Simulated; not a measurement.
With the unnamed program at the PBEsol level (PAW), TiAl in the L1₀ or tetragonal B2 structure (P4/mmm) relaxes to a = 2.795 Å, c = 4.039 Å. Ti has 12 nearest neighbours from 2.79 Å (cuboctahedral); Al has 12 nearest neighbours from 2.79 Å (cuboctahedral). Its formation energy from the elements is -0.40 eV/atom, with no fitted shifts.

Electronic character: metallic (no gap).

An equation-of-state fit gives a bulk modulus of 120 GPa. The relaxed-ion elastic constants in GPa are C11 = 206, C12 = 63.2, C13 = 92.2, C33 = 176, C44 = 120, C66 = 39.4. The elastic constants imply a Debye temperature near 558 K. The phonon dispersion is stable (no imaginary branch). The highest mode at Γ lies at 312 cm⁻¹.

Measured, for comparison: c (Å) 4.077 [temperature not stated; as given in Rajendra R. Zope, Y. Mishin, Physical review. B, Condensed matter (2003), arXiv:cond-mat/0306298] against 4.039; ΔH_f (eV/atom) -0.38 [temperature not stated; as given in Rajendra R. Zope, Y. Mishin, Physical review. B, Condensed matter (2003), arXiv:cond-mat/0306298] against -0.40. The calculation is for a static lattice.

Symmetry was held in the PBEsol relaxation. The run is not spin-polarised. As this level gives no gap, shear constants depend on the k-mesh and smearing (Fermi–Dirac, 0.1 eV here). As this level gives no gap, phonon frequencies hold no LO–TO term and depend on the k-mesh and smearing (Fermi–Dirac, 0.1 eV here). Axis ratios of metals converge slowly with the k-mesh, so a and c are less sure than the volume. The references are the lowest solids computed at this level, not always the standard phases.

Potentials: the earlier of the program's two PAW sets. The files were generated under PBE; for other functionals the program regenerates the frozen cores, and for LDA and PBEsol the local potential too.
